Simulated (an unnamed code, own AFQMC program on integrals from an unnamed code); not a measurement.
# NHO (triplet): AFQMC on the coupled-cluster ladder at scale of all distances = 1.311, cc-pVDZ, part 2 of 2

unnamed code, Gaussian basis, and an in-house AFQMC program on its integrals; all values are calculated; cc-pVDZ, frozen cores. Earlier steps stand in the parts before.

**12. CCSD(T) on ROHF**

File in.yaml:

```yaml
crystal:
  periodic: [false, false, false]
  atoms:
    - {symbol: N, position_ang: [0.000000, -0.077361, 0.952980]}
    - {symbol: O, position_ang: [0.000000, 0.131551, -0.751727]}
    - {symbol: H, position_ang: [0.000000, -1.013112, -1.310516]}
basis:
  gaussian: {orbitals: cc-pVDZ}
magnetization: {spin_polarized: false, initial_magnetization: 2}
correlation: {method: ccsd_t, electrons: outside_noble_gas, hamiltonian_folder: ham}
```

Run with:

```console
dft run in.yaml --threads 1 --pin off --events-out ev --progress --plain --max-ram 1382MiB
```

The program printed (excerpt; [...] marks lines left out):

```text
Functional definition: HF
  name "HF"
  cite "Fock, Z. Phys. 61, 126 (1930) doi:10.1007/BF01340294"
  parent pbe
[...]
314 factors; integrals over basis functions are off by at most 1.2e-3 eV
[...]
mean field -3528.79558199 eV, -129.6808457345 hartree, gradient 1.5e-6 eV, S^2 2.000000; 7 other end points of the search recorded, 0 dependent functions left out
[...]
determinant -3528.79558199 eV, -129.6808457345 hartree, with singles and doubles -3538.38037314 eV, -130.0330803126 hartree
determinant -3526.16071229 eV, -129.5840160591 hartree, with singles and doubles -3534.56909814 eV, -129.8930185395 hartree
determinant -3525.49055608 eV, -129.5593882728 hartree, with singles and doubles -3533.84825650 eV, -129.8665280981 hartree
determinant -3528.62977634 eV, -129.6747524892 hartree, with singles and doubles -3538.37628694 eV, -130.0329301473 hartree
determinant -3528.62977634 eV, -129.6747524892 hartree, with singles and doubles -3538.37838654 eV, -130.0330073062 hartree
determinant -3528.79558199 eV, -129.6808457345 hartree, with singles and doubles -3538.38245639 eV, -130.0331568707 hartree
unrestricted determinant -3529.72087353 eV, -129.7148495716 hartree, S^2 2.5763
2 core orbitals not correlated: weight in the atoms' cores, before any rotation towards them, 1.000 or more for the frozen orbitals, at most 0.000 for the correlated occupied ones
reference -3528.79558199 eV, -129.6808457345 hartree; 7, 5 occupied and 24, 26 virtual orbitals, 314 factors
second order -8.75702439 eV of doubles, -0.12916043 eV of singles
cycle   1  -9.58687433 eV  change    7.7e-8 eV  update   2.3e-6
perturbative correction -0.35143831 eV, -0.0129151195 hartree
Total energy: -3538.73389462 eV, -130.0460719874 hartree
```

Run time: 2.1 s. Hardware: 1 thread of Arm Neoverse V2, shared host.

From the report: correlation -9.9383 eV; T1 0.040; largest double amplitude 0.08.

This run also writes the integrals to the folder ham.

**13. CCSDT(Q) on ROHF**

in.yaml: that of step 12 with these lines changed.

```diff
@@ -9,2 +9,2 @@
 magnetization: {spin_polarized: false, initial_magnetization: 2}
-correlation: {method: ccsd_t, electrons: outside_noble_gas, hamiltonian_folder: ham}
+correlation: {method: ccsdt_q, electrons: outside_noble_gas}
```

Same command.

The program printed (excerpt; [...] marks lines left out):

```text
Functional definition: HF
  name "HF"
  cite "Fock, Z. Phys. 61, 126 (1930) doi:10.1007/BF01340294"
  parent pbe
[...]
565 factors; integrals over basis functions are off by at most 2.0e-7 eV
[...]
mean field -3528.79563064 eV, -129.6808475226 hartree, gradient 1.5e-6 eV, S^2 2.000000; 7 other end points of the search recorded, 0 dependent functions left out
[...]
determinant -3528.79563064 eV, -129.6808475226 hartree, with singles and doubles -3538.38042239 eV, -130.0330821223 hartree
determinant -3526.16077229 eV, -129.5840182642 hartree, with singles and doubles -3534.56916060 eV, -129.8930208352 hartree
determinant -3525.49061946 eV, -129.5593906017 hartree, with singles and doubles -3533.84832375 eV, -129.8665305695 hartree
determinant -3528.62982271 eV, -129.6747541935 hartree, with singles and doubles -3538.37633551 eV, -130.0329319325 hartree
determinant -3528.62982271 eV, -129.6747541935 hartree, with singles and doubles -3538.37843537 eV, -130.0330091009 hartree
determinant -3528.79563064 eV, -129.6808475226 hartree, with singles and doubles -3538.38250532 eV, -130.0331586689 hartree
unrestricted determinant -3529.72092401 eV, -129.7148514265 hartree, S^2 2.5764
2 core orbitals not correlated: weight in the atoms' cores, before any rotation towards them, 1.000 or more for the frozen orbitals, at most 0.000 for the correlated occupied ones
reference -3528.79563064 eV, -129.6808475226 hartree; 7, 5 occupied and 24, 26 virtual orbitals, 565 factors
second order -8.75705266 eV of doubles, -0.12916036 eV of singles
cycle   1  -8.96632425 eV  change   -7.6e-2 eV  update   1.2e-1
[...]
cycle  26  -9.98498376 eV  change   -3.2e-7 eV  update   3.6e-7
perturbative correction -0.05195589 eV, -0.0019093437 hartree
Total energy: -3538.83257029 eV, -130.0496982514 hartree
```

It took 18 s on 1 thread of Arm Neoverse V2, shared host; peak memory 0.37 GiB.

From the report: correlation -10.0369 eV; T1 0.041; largest double amplitude 0.10.

**14. Phaseless AFQMC, CISD trial on ROHF**

It reads the integrals that the CCSD(T) run on this determinant wrote.

Run with:

```console
afqmc ham --method phaseless --trial cisd --walkers 60 --populations 1 --least-time 40 --time-step 0.005 --steps-per-block 50 --equilibration-blocks 40 --max-blocks 300 --target-error 0.00084 --factor-cut 1e-05 --start spin_pure --seed 6401 --release-times 0.24,0.51,0.99,1.62,2.4 --release-step 0.03 --release-every 4 --taylor-order 6
```

The program printed:

```text
orbitals 31  electrons 7 5  factors 216 of 314
reference energy -129.68084573 Eh
CCSD correlation -0.35231126 Eh in 15 cycles, weight of the determinant in the CISD state 0.8410
energy of the start -130.033156 Eh
 block  time / (1/Eh)  mean weight  energy / Eh
     1     0.250  0.9999  -130.028410
     2     0.500  0.9975  -130.031043
     3     0.750  1.0006  -130.033469
     4     1.000  1.0002  -130.040112
     5     1.250  0.9990  -130.041706
     6     1.500  0.9970  -130.034551
     7     1.750  0.9996  -130.034582
     8     2.000  1.0003  -130.035309
     9     2.250  0.9988  -130.042811
    10     2.500  0.9995  -130.043249
    17     4.250  0.9979  -130.046974
    25     6.250  1.0033  -130.039953
    33     8.250  1.0017  -130.041458
    41    10.250  1.0012  -130.056539
    49    12.250  0.9990  -130.048253
    57    14.250  1.0003  -130.042777
    65    16.250  0.9998  -130.051985
    73    18.250  0.9996  -130.037439
    81    20.250  0.9978  -130.067138
    89    22.250  0.9990  -130.048803
    97    24.250  1.0020  -130.052714
   105    26.250  0.9999  -130.045700
   113    28.250  1.0006  -130.043672
   121    30.250  0.9990  -130.039406
   129    32.250  0.9995  -130.037736
   137    34.250  0.9990  -130.044721
   145    36.250  1.0005  -130.050800
   153    38.250  1.0018  -130.034527
   161    40.250  0.9994  -130.033000
   169    42.250  0.9967  -130.029462
   177    44.250  1.0041  -130.073382
   185    46.250  1.0017  -130.039841
   193    48.250  0.9989  -130.032724
   201    50.250  0.9997  -130.059826
   209    52.250  0.9985  -130.034520
   217    54.250  1.0035  -130.064612
   225    56.250  1.0004  -130.046920
   233    58.250  1.0010  -130.053655
   241    60.250  1.0000  -130.048525
   249    62.250  1.0003  -130.053852
   257    64.250  1.0035  -130.053032
   265    66.250  0.9996  -130.053246
   273    68.250  1.0019  -130.039733
   281    70.250  1.0004  -130.054394
   289    72.250  0.9994  -130.043937
   297    74.250  1.0008  -130.037081
   305    76.250  0.9980  -130.046563
   313    78.250  1.0024  -130.038871
   321    80.250  1.0005  -130.037503
   329    82.250  1.0013  -130.037109
   337    84.250  0.9948  -130.047625
blocks merged  error / Eh  count
     1  0.000765  300
     2  0.000839  150
     4  0.000848  75
     8  0.000894  37
    16  0.001079  18
    32  0.001283  9
released: time / (1/Eh)  energy / Eh  error  mean overlap
  0.24  -130.046573  0.001152  1.0023
  0.51  -130.046291  0.000877  1.0122
  0.99  -130.048779  0.001184  1.0319
  1.62  -130.049165  0.001337  1.0278
  2.40  -130.047390  0.002216  1.0734
energy -130.047625 +/- 0.001079 Eh
```

Hardware: 1 thread of Arm Neoverse V2, shared host.

Energy -3538.7762 ± 0.0294 eV. Caveats: constraint bias not in the error.

**15. Phaseless AFQMC, single-determinant trial on ROHF**

It reads the integrals that the CCSD(T) run on this determinant wrote.

Run with:

```console
afqmc ham --method phaseless --trial hf --walkers 120 --populations 1 --least-time 40 --time-step 0.005 --steps-per-block 20 --equilibration-blocks 160 --max-blocks 600 --target-error 0.00252 --factor-cut 1e-05 --start spin_pure --seed 4418 --taylor-order 6
```

The program printed:

```text
orbitals 31  electrons 7 5  factors 216 of 314
reference energy -129.68084573 Eh
CCSD correlation -0.35231126 Eh in 15 cycles, weight of the determinant in the CISD state 0.8410
energy of the start -129.680854 Eh
 block  time / (1/Eh)  mean weight  energy / Eh
     1     0.100  1.0045  -129.771086
     2     0.200  1.0020  -129.832512
     3     0.300  1.0030  -129.893726
     4     0.400  1.0033  -129.911140
     5     0.500  1.0009  -129.939909
     6     0.600  1.0014  -129.977757
     7     0.700  1.0022  -129.993942
     8     0.800  1.0005  -130.008491
     9     0.900  1.0014  -129.997341
    10     1.000  1.0001  -130.011849
    20     2.000  0.9985  -130.014673
    39     3.900  0.9992  -130.011244
    58     5.800  1.0011  -130.051710
    77     7.700  0.9983  -130.012192
    96     9.600  1.0010  -130.027500
   115    11.500  0.9985  -130.067663
   134    13.400  0.9992  -130.014552
   153    15.300  0.9988  -130.034643
   172    17.200  1.0009  -130.017808
   191    19.100  1.0031  -130.028716
   210    21.000  1.0020  -130.062822
   229    22.900  0.9995  -130.083484
   248    24.800  0.9997  -130.058581
   267    26.700  1.0001  -130.020601
   286    28.600  1.0017  -130.019870
   305    30.500  0.9961  -130.009209
   324    32.400  0.9963  -130.076102
   343    34.300  1.0002  -130.072846
   362    36.200  0.9999  -130.002174
   381    38.100  1.0011  -130.111038
   400    40.000  0.9997  -130.057792
   419    41.900  1.0007  -130.013571
   438    43.800  1.0013  -130.049150
   457    45.700  1.0046  -130.016212
   476    47.600  0.9996  -130.041800
   495    49.500  0.9992  -130.067942
   514    51.400  1.0000  -130.009651
   533    53.300  1.0015  -130.044314
   552    55.200  0.9997  -130.035464
   571    57.100  0.9969  -129.965659
   590    59.000  0.9985  -130.015112
   609    60.900  1.0017  -130.046218
   628    62.800  0.9981  -130.005318
   647    64.700  0.9986  -129.994999
   666    66.600  0.9992  -130.093685
   685    68.500  1.0037  -130.019631
   704    70.400  1.0002  -130.024047
   723    72.300  0.9966  -130.035164
   742    74.200  0.9976  -130.144327
blocks merged  error / Eh  count
     1  0.001518  600
     2  0.001922  300
     4  0.002435  150
     8  0.002909  75
    16  0.003262  37
    32  0.003880  18
    64  0.004026  9
energy -130.044884 +/- 0.003880 Eh
```

Energy -3538.7016 ± 0.1056 eV. Caveats: constraint bias not in the error; error above the target.

**16. AFQMC on the ladder**

On the UHF determinant, counted from CCSDT(Q) (a yardstick, not exact):

| level | energy (eV) | from CCSDT(Q) (kcal/mol) | statistical error (kcal/mol) |
| --- | --- | --- | --- |
| HF | -3529.7209 | +210.27 |  |
| MP2 | -3536.9201 | +44.25 |  |
| CCSD | -3538.4037 | +10.04 |  |
| CCSD(T) | -3538.6991 | +3.22 |  |
| CCSDT(Q) | -3538.8389 | 0.00 |  |
| Phaseless AFQMC, CISD trial, step 0.005, 60 walkers | -3538.7660 | +1.68 | 0.57 |
| Phaseless AFQMC, single-determinant trial, step 0.005, 120 walkers | -3538.9923 | -3.54 | 1.91 |

On the ROHF determinant, counted from CCSDT(Q) (a yardstick, not exact):

| level | energy (eV) | from CCSDT(Q) (kcal/mol) | statistical error (kcal/mol) |
| --- | --- | --- | --- |
| HF | -3528.7956 | +231.46 |  |
| MP2 | -3537.6818 | +26.54 |  |
| CCSD | -3538.3825 | +10.38 |  |
| CCSD(T) | -3538.7339 | +2.28 |  |
| CCSDT(Q) | -3538.8326 | 0.00 |  |
| Phaseless AFQMC, CISD trial, step 0.005, 60 walkers | -3538.7762 | +1.30 | 0.68 |
| Phaseless AFQMC, single-determinant trial, step 0.005, 120 walkers | -3538.7016 | +3.02 | 2.43 |

The functionals' totals stand on their own zeros and serve differences with other points: PBE -3543.478 eV; r2SCAN -3545.431 eV; PBE0 -3543.048 eV; B3LYP -3547.052 eV; wB97M-V -3545.742 eV; B2PLYP -3543.831 eV.

**17. Results**

The summary covers parts 1 to 2.

```
                                                       quantity                  value
                                   CCSD(T) on UHF from CCSDT(Q)         +3.22 kcal/mol
               Phaseless AFQMC, CISD trial on UHF from CCSDT(Q)  +1.68 ± 0.57 kcal/mol
 Phaseless AFQMC, single-determinant trial on UHF from CCSDT(Q)  -3.54 ± 1.91 kcal/mol
                                  CCSD(T) on ROHF from CCSDT(Q)         +2.28 kcal/mol
              Phaseless AFQMC, CISD trial on ROHF from CCSDT(Q)  +1.30 ± 0.68 kcal/mol
Phaseless AFQMC, single-determinant trial on ROHF from CCSDT(Q)  +3.02 ± 2.43 kcal/mol
```

In words: On UHF the phaseless walk with the CISD trial lies +1.68 kcal/mol from CCSDT(Q), within three error bars. On ROHF the phaseless walk with the CISD trial lies +1.30 kcal/mol from CCSDT(Q), within three error bars. Error bars are statistical and leave out the constraint, the time step and what remains of the start.
